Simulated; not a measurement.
# AlHO (singlet): correlated methods under varied settings at distance Al1–O2 = 1.594 Å

Aim: run AlHO (singlet) at one geometry under a spread of methods and options, and see what each costs and gives.

The runs use an electronic-structure code, Gaussian basis; the settings change from run to run.

43 further runs of the same task are left out: 21 for a known fault of the program, 16 that didn't finish, 6 set aside as unsound or not needed.

### Step 1. What is computed

The geometry derives from a PBE0/def2-TZVP stationary point (not a proven minimum). One bond is set to the value named and the two fragments are kept rigid.

3 atoms, charge 0, spin multiplicity 1.

Atoms are counted from 1 here; the program's logs count them from 0.

Bond lengths: Al1–O2 1.594 Å, Al1–H3 1.568 Å. Angles: O2–Al1–H3 180.0°.

### Step 2. CASCI(10,6)/cc-pVDZ

File in.yaml:

```yaml
crystal:
  periodic: [false, false, false]
  atoms:
    - {symbol: Al, position_ang: [0.000000, 0.000000, 0.008471]}
    - {symbol: O, position_ang: [0.000000, 0.000000, -1.585277]}
    - {symbol: H, position_ang: [0.000000, 0.000000, 1.576806]}
basis:
  gaussian: {orbitals: cc-pVDZ}
correlation: {active_space: {window: {electrons: 10, orbitals: 6}, fixed_orbitals: true, states: [{multiplicity: 1, weights: [1, 1, 0.5, 1]}, {multiplicity: 3, weights: [1]}]}}
```

Run with:

```
dft run in.yaml --threads 1 --pin off --events-out ev --progress --plain --max-ram 2393MiB
```

The program printed:

```text
Functional definition: HF
  name "HF"
  cite "Fock, Z. Phys. 61, 126 (1930) doi:10.1007/BF01340294"
  parent pbe
  exchange = exact_x
  correlation = 0
634 factors; integrals over basis functions are off by at most 1.4e-7 eV
mean field evaluation 1: about -8628.1114 eV, gradient 5.2e1 eV
mean field evaluation 2: about -8628.1146 eV, gradient 5.2e1 eV
mean field evaluation 4: about -8634.5129 eV, gradient 4.0e0 eV
mean field evaluation 8: about -8634.5873 eV, gradient 1.3e-3 eV
mean field -8634.58731066 eV, -317.3152309331 hartree, gradient 1.7e-6 eV, S^2 0.000000; 0 other end points of the search recorded, 0 dependent functions left out
reference -8634.58731066 eV, -317.3152309331 hartree; 11, 11 occupied and 26, 26 virtual orbitals, 634 factors
state -8634.66981590 eV, -317.3182629448 hartree
state -8629.04861190 eV, -317.1116875080 hartree
state -8627.94204381 eV, -317.0710218808 hartree
state -8627.78309628 eV, -317.0651806668 hartree
state -8629.15657027 eV, -317.1156549050 hartree
WARN: the results are in doubt because the space or a class takes a part of the degenerate orbitals at 1.6538 eV
Total energy: -8629.91758139 eV, -317.1436215478 hartree
In doubt: the space or a class takes a part of the degenerate orbitals at 1.6538 eV
```

Wall time 0.3 s (1 thread of Arm Neoverse V1, shared host).

From the report: 14 determinants; active occupations (of the averaged states) 2.00, 2.00, 1.88, 1.78, 1.56, 0.79. The program marks this result as in doubt; its last lines say why.

### Step 3. CISD/6-31G

File in.yaml:

```yaml
crystal:
  periodic: [false, false, false]
  atoms:
    - {symbol: Al, position_ang: [0.000000, 0.000000, 0.008471]}
    - {symbol: O, position_ang: [0.000000, 0.000000, -1.585277]}
    - {symbol: H, position_ang: [0.000000, 0.000000, 1.576806]}
basis:
  gaussian: {orbitals: 6-31G}
correlation: {active_space: {ras: {orbitals: [5, 0, 13], electrons: 10, max_holes: 2, max_particles: 2}, fixed_orbitals: true}}
accuracy: high
```

Launched as before.

The program printed:

```text
Functional definition: HF
  name "HF"
  cite "Fock, Z. Phys. 61, 126 (1930) doi:10.1007/BF01340294"
  parent pbe
  exchange = exact_x
  correlation = 0
470 factors; integrals over basis functions are off by at most 3.1e-9 eV
mean field evaluation 1: about -8626.0988 eV, gradient 5.2e1 eV
mean field evaluation 2: about -8626.1035 eV, gradient 5.2e1 eV
mean field evaluation 4: about -8632.6498 eV, gradient 3.6e0 eV
mean field evaluation 8: about -8632.7103 eV, gradient 5.0e-4 eV
mean field evaluation 16: about -8632.7103 eV, gradient 1.4e-8 eV
mean field -8632.71032378 eV, -317.2462529378 hartree, gradient 1.4e-8 eV, S^2 0.000000; 0 other end points of the search recorded, 0 dependent functions left out
reference -8632.71032378 eV, -317.2462529378 hartree; 11, 11 occupied and 13, 13 virtual orbitals, 470 factors
state -8637.55362192 eV, -317.4242408613 hartree
Total energy: -8637.55362192 eV, -317.4242408613 hartree
```

Wall time 0.63 s (1 thread of Arm Neoverse V1, shared host).

From the report: 1,764 determinants.

### Step 4. NEVPT2(4,4)/6-31G

File in.yaml:

```yaml
crystal:
  periodic: [false, false, false]
  atoms:
    - {symbol: Al, position_ang: [0.000000, 0.000000, 0.008471]}
    - {symbol: O, position_ang: [0.000000, 0.000000, -1.585277]}
    - {symbol: H, position_ang: [0.000000, 0.000000, 1.576806]}
basis:
  gaussian: {orbitals: 6-31G, point_charges: [{charge: -1.00, position_ang: [3.949, 0.837, 0.388]}]}
correlation: {method: sc_nevpt2, electrons: all, active_space: {window: {electrons: 4, orbitals: 4}, states: [{multiplicity: 1, weights: [0.5, 0.5, 1, 1]}, {multiplicity: 3, weights: [1]}]}}
```

Same command.

The program printed, cut to the lines that bear on the results:

```text
Functional definition: HF
  name "HF"
  cite "Fock, Z. Phys. 61, 126 (1930) doi:10.1007/BF01340294"
  parent pbe
[...]
445 factors; integrals over basis functions are off by at most 5.4e-8 eV
[...]
mean field -8633.15481265 eV, -317.2625876024 hartree, gradient 2.4e-6 eV, S^2 0.000000; 0 other end points of the search recorded, 0 dependent functions left out
reference -8633.15481265 eV, -317.2625876024 hartree; 11, 11 occupied and 13, 13 virtual orbitals, 445 factors
state -8633.84226081 eV, -317.2878508562 hartree
state -8630.64700118 eV, -317.1704272308 hartree
state -8630.50487830 eV, -317.1652043113 hartree
state -8630.15490061 eV, -317.1523428683 hartree
state -8633.84226081 eV, -317.2878508562 hartree; corrected -8637.88793920 eV, -317.4365267949 hartree
state -8630.64700118 eV, -317.1704272308 hartree; corrected -8633.70084203 eV, -317.2826538121 hartree
state -8630.50487830 eV, -317.1652043113 hartree; corrected -8633.59898850 eV, -317.2789107639 hartree
state -8630.15490061 eV, -317.1523428683 hartree; corrected -8633.23474938 eV, -317.2655252229 hartree
state -8631.16626967 eV, -317.1895099956 hartree
state -8631.16626967 eV, -317.1895099956 hartree; corrected -8634.34608549 eV, -317.3063660718 hartree
Total energy: -8634.24355350 eV, -317.3025980905 hartree
```

Run time: 0.69 s. Hardware: 1 thread of Arm Neoverse V1, shared host.

From the report: 36 determinants; active occupations (of the averaged states) 1.75, 1.32, 0.55, 0.37.

### Step 5. CCSD/def2-SVP

File in.yaml:

```yaml
crystal:
  periodic: [false, false, false]
  atoms:
    - {symbol: Al, position_ang: [0.000000, 0.000000, 0.008471]}
    - {symbol: O, position_ang: [0.000000, 0.000000, -1.585277]}
    - {symbol: H, position_ang: [0.000000, 0.000000, 1.576806]}
basis:
  gaussian: {orbitals: def2-SVP}
magnetization: {spin_polarized: true, initial_magnetization: 0}
hamiltonian: {xc: {name: PBE}}
correlation: {method: ccsd, electrons: outside_noble_gas}
output: {forces: true}
```

Launched as before.

The program printed, cut to the lines that bear on the results:

```text
Functional definition: PBE
  name "PBE"
  cite "Perdew, Burke & Ernzerhof, Phys. Rev. Lett. 77, 3865 (1996) doi:10.1103/PhysRevLett.77.3865"
  parent pbe
[...]
337 factors; integrals over basis functions are off by at most 1.2e-3 eV
[...]
mean field -8649.78285447 eV, -317.8736568684 hartree, gradient 5.2e-6 eV, S^2 0.000000; 0 other end points of the search recorded, 0 dependent functions left out
6 core orbitals not correlated: weight in the atoms' cores, before any rotation towards them, 1.000 or more for the frozen orbitals, at most 0.000 for the correlated occupied ones
reference -8630.01755704 eV, -317.1472955853 hartree; 5, 5 occupied and 26, 26 virtual orbitals, 337 factors
second order -8.22992506 eV of doubles, -0.58379806 eV of singles
cycle   1  -6.95030003 eV  change     1.8e0 eV  update   2.5e-1
[...]
cycle  13  -7.87022864 eV  change   -1.1e-6 eV  update   9.7e-7
[...]
Total energy: -8637.88778568 eV, -317.4365211532 hartree
Atom 0 at     0.000000     0.000000     0.008471 Å, force     0.000000     0.000000     0.523777 eV/Å
Atom 1 at     0.000000     0.000000    -1.585277 Å, force    -0.000000     0.000000    -0.366022 eV/Å
Atom 2 at     0.000000     0.000000     1.576806 Å, force    -0.000000     0.000000    -0.157756 eV/Å
Dipole moment:    -0.000000     0.000000     0.888456 e Å
```

Wall time 2.7 s (1 thread of Arm Neoverse V1, shared host).

From the report: ⟨S²⟩ of the determinant 0.000 (pure singlet: 0.00); correlation -7.8702 eV; T1 0.020; largest double amplitude 0.06. The orbitals are Kohn-Sham ones, so correlation energy and T1 don't compare with those on Hartree-Fock orbitals.

### Step 6. CISD/6-31G*

File in.yaml:

```yaml
crystal:
  periodic: [false, false, false]
  atoms:
    - {symbol: Al, position_ang: [0.000000, 0.000000, 0.008471]}
    - {symbol: O, position_ang: [0.000000, 0.000000, -1.585277]}
    - {symbol: H, position_ang: [0.000000, 0.000000, 1.576806]}
basis:
  gaussian: {orbitals: "6-31G*"}
correlation: {active_space: {ras: {orbitals: [11, 0, 25], electrons: 22, max_holes: 2, max_particles: 2}, fixed_orbitals: true}}
```

Same command.

The program printed:

```text
Functional definition: HF
  name "HF"
  cite "Fock, Z. Phys. 61, 126 (1930) doi:10.1007/BF01340294"
  parent pbe
  exchange = exact_x
  correlation = 0
322 factors; integrals over basis functions are off by at most 8.4e-4 eV
mean field evaluation 1: about -8627.7146 eV, gradient 5.3e1 eV
mean field evaluation 2: about -8627.7225 eV, gradient 5.3e1 eV
mean field evaluation 4: about -8634.0996 eV, gradient 4.3e0 eV
mean field evaluation 8: about -8634.1755 eV, gradient 9.7e-4 eV
mean field -8634.17552536 eV, -317.3000981026 hartree, gradient 1.6e-6 eV, S^2 0.000000; 0 other end points of the search recorded, 0 dependent functions left out
reference -8634.17552536 eV, -317.3000981026 hartree; 11, 11 occupied and 25, 25 virtual orbitals, 322 factors
state -8640.93603070 eV, -317.5485420913 hartree
Total energy: -8640.93603070 eV, -317.5485420913 hartree
```

Run time: 2.5 s. Hardware: 1 thread of Arm Neoverse V1, shared host.

From the report: 31,312 determinants.

### Step 7. CCSD(T) on UHF/aug-cc-pVDZ

File in.yaml:

```yaml
crystal:
  periodic: [false, false, false]
  atoms:
    - {symbol: Al, position_ang: [0.000000, 0.000000, 0.008471]}
    - {symbol: O, position_ang: [0.000000, 0.000000, -1.585277]}
    - {symbol: H, position_ang: [0.000000, 0.000000, 1.576806]}
basis:
  gaussian: {orbitals: aug-cc-pVDZ}
magnetization: {spin_polarized: true, initial_magnetization: 0}
correlation: {method: ccsd_t, electrons: outside_noble_gas}
accuracy: high
scf: {lower_state_search: full}
```

Launched as before.

The program printed, cut to the lines that bear on the results:

```text
Functional definition: HF
  name "HF"
  cite "Fock, Z. Phys. 61, 126 (1930) doi:10.1007/BF01340294"
  parent pbe
[...]
1030 factors; integrals over basis functions are off by at most 3.3e-9 eV
[...]
mean field -8635.00394335 eV, -317.3305419021 hartree, gradient 2.7e-8 eV, S^2 0.000000; 6 other end points of the search recorded, 0 dependent functions left out
determinant -8635.00394335 eV, -317.3305419021 hartree, with singles and doubles -8642.77260766 eV, -317.6160350498 hartree
determinant -8632.55206657 eV, -317.2404370926 hartree, with singles and doubles -8638.79007208 eV, -317.4696795669 hartree
determinant -8632.19165075 eV, -317.2271920554 hartree, with singles and doubles -8638.24783546 eV, -317.4497527385 hartree
6 core orbitals not correlated: weight in the atoms' cores, before any rotation towards them, 1.000 or more for the frozen orbitals, at most 0.000 for the correlated occupied ones
reference -8635.00394335 eV, -317.3305419021 hartree; 5, 5 occupied and 48, 48 virtual orbitals, 1030 factors
second order -7.73406926 eV of doubles, -0.00000000 eV of singles
cycle   1  -7.73707622 eV  change   -1.3e-1 eV  update   2.5e-2
[...]
cycle  24  -7.75709746 eV  change   6.8e-10 eV  update   1.1e-9
perturbative correction -0.34707301 eV, -0.0127546978 hartree
Total energy: -8643.10811381 eV, -317.6283646735 hartree
```

It took 7 s on 1 thread of Arm Neoverse V1, shared host; peak memory 0.26 GiB.

From the report: ⟨S²⟩ of the determinant 0.000 (pure singlet: 0.00); correlation -8.1042 eV; T1 0.033; largest double amplitude 0.02.

### Step 8. All runs side by side

Where basis and cores are those of an earlier FCI/6-31G run (-8638.2356 eV), and the state is the same kind, the miss against it is given. † marks a result that the program doubts.

```
                                                            level         correlated  functions  energy (eV)  from FCI (meV)    time
                   CASCI(10,6)/cc-pVDZ (mean of several states) †                            37   -8629.9176                   0.3 s
                                                       CISD/6-31G  outside noble gas         24   -8637.5536           682.0  0.63 s
NEVPT2(4,4)/6-31G (mean of several states, beside a point charge)                all         24   -8634.2436                  0.69 s
                                  CCSD/def2-SVP (on PBE orbitals)  outside noble gas         37   -8637.8878                   2.7 s
                                                      CISD/6-31G*                all         36   -8640.9360                   2.5 s
                                       CCSD(T) on UHF/aug-cc-pVDZ  outside noble gas         59   -8643.1081                     7 s
```

### Step 9. What came out

```
quantity                                                  value
    runs                                                      6
quickest  CASCI(10,6)/cc-pVDZ (mean of several states) †, 0.3 s
 slowest                        CCSD(T) on UHF/aug-cc-pVDZ, 7 s
```

In words: Total energies in different bases, with other cores or another treatment of relativity can't be set against each other. CCSD(T) on UHF/aug-cc-pVDZ took 23 times as long as CASCI(10,6)/cc-pVDZ (mean of several states) †; the jobs differ in more than the method.
